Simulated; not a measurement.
**Computed properties of KTaO$_{3}$**

KTaO₃:
```cif
data_KO3Ta
_chemical_formula_sum 'K1 Ta1 O3'
_space_group_name_H-M_alt 'Pm-3m'
_space_group_IT_number 221
_space_group_name_Hall '-P 4 2 3'
_cell_length_a 3.95137
_cell_length_b 3.95137
_cell_length_c 3.95137
_cell_angle_alpha 90.000
_cell_angle_beta 90.000
_cell_angle_gamma 90.000
loop_
_atom_site_label
_atom_site_type_symbol
_atom_site_symmetry_multiplicity
_atom_site_Wyckoff_symbol
_atom_site_fract_x
_atom_site_fract_y
_atom_site_fract_z
_atom_site_occupancy
K1 K 1 b 0.50000 0.50000 0.50000 1
Ta1 Ta 1 a 0.00000 0.00000 0.00000 1
O1 O 3 d 0.00000 0.00000 0.50000 1
```

Space group Pm-3m (No. 221), cubic perovskite; conventional cell a = b = c = 3.951 Å, α = β = γ = 90.00°.

Method: LDA (plane waves, PAW). Geometry: relaxed at this level of theory. Other levels are named where they apply.

### Cell and energy

| Quantity | Value |
|---|---|
| Volume per atom | 12.34 Å³ |
| Density | 7.21 g/cm³ |
| Formation energy from the elements (no fitted shifts) | -2.85 eV/atom |

### Electronic structure

| Quantity | Result |
|---|---|
| Band gap | 2.14 eV (indirect) |
| Valence-band maximum | at R |
| Conduction-band minimum | at Γ |
| Smallest direct gap on the standard path | 2.75 eV |
| Electron effective mass, band 1 of 3 at the edge | 5.8 along [100], 0.57 along [110], 0.44 along [111] (mₑ) |
| Electron effective mass, band 2 of 3 at the edge | 0.26 along [100], 0.43 along [110], 0.35 along [111] (mₑ) |
| Electron effective mass, band 3 of 3 at the edge | 0.26 along [100], 0.26 along [110], 0.35 along [111] (mₑ) |

### Mechanics

| Quantity | Result |
|---|---|
| Bulk modulus (Birch–Murnaghan fit) | 219 GPa |
| Pressure derivative B′ | 4.4 |
| Elastic constants (relaxed ions, GPa) | C11 = 492, C12 = 82.5, C44 = 101 |
| Mechanical stability | stable (all eigenvalues of C positive) |
| Hill bulk and shear moduli | 219 and 135 GPa |
| Young's modulus | 336 GPa |
| Poisson's ratio | 0.24 |
| Debye temperature from the elastic constants | 618 K |

### Dielectric response

| Property | Value |
|---|---|
| Electronic dielectric constant ε∞ (DFPT) | 5.43 |
| Static dielectric constant ε0 (ions relaxed, cell fixed) | 168 |
| Born charges (a third of the trace) | K +1.15, Ta +8.72, O -3.29 e |

### Phonons

| Quantity | Value |
|---|---|
| Highest zone-centre frequency (without LO–TO term) | 556 cm⁻¹ |
| Zone-centre stability | no imaginary mode at Γ |
| Dynamical stability on the path | stable (no imaginary branch) |
| Zero-point energy | 59.4 meV/atom |
| Vibrational entropy at 300 K | 21.9 J/(K·mol of atoms) |

Measured values beside these (the calculation is for a static lattice, so differences also hold thermal and zero-point effects unless the basis says static lattice):

```tsv
quantity	measured	LDA	basis and source
gap (eV)	3.64	2.14 (no spin–orbit coupling)	indirect; temperature not stated; as given in Burak Himmetoglu, Anderson Janotti, Journal of Physics Condensed Matter (2016), arXiv:1601.06205
B₀ (GPa)	220	219	temperature not stated; as given in S. Tinte, M. G. Stachiotti, C. O. Rodriguez et al., Physical review. B, Condensed matter (1998), arXiv:cond-mat/9809379
ε∞	4.59	5.43	room temperature; 300 K; as given in Yoshimasa Fujii, Tunetaro Sakudo, Journal of the Physical Society of Japan (1976), doi:10.1143/jpsj.41.888
C11 (GPa)	431	492	temperature not stated; as given in arXiv:2111.11352
C12 (GPa)	103	82.5	temperature not stated; as given in arXiv:2111.11352
C44 (GPa)	109	101	temperature not stated; as given in arXiv:2111.11352
```

The cell was relaxed with LDA under the symmetry of its start. The run is not spin-polarised. The references are the lowest solids computed at this level, not always the standard phases (solids in place of the gases). Scalar-relativistic: spin–orbit coupling is off unless named, which matters more the heavier the elements.

Potentials: the earlier of the program's two PAW sets. The files were generated under PBE; for other functionals the program regenerates the frozen cores, and for LDA and PBEsol the local potential too.
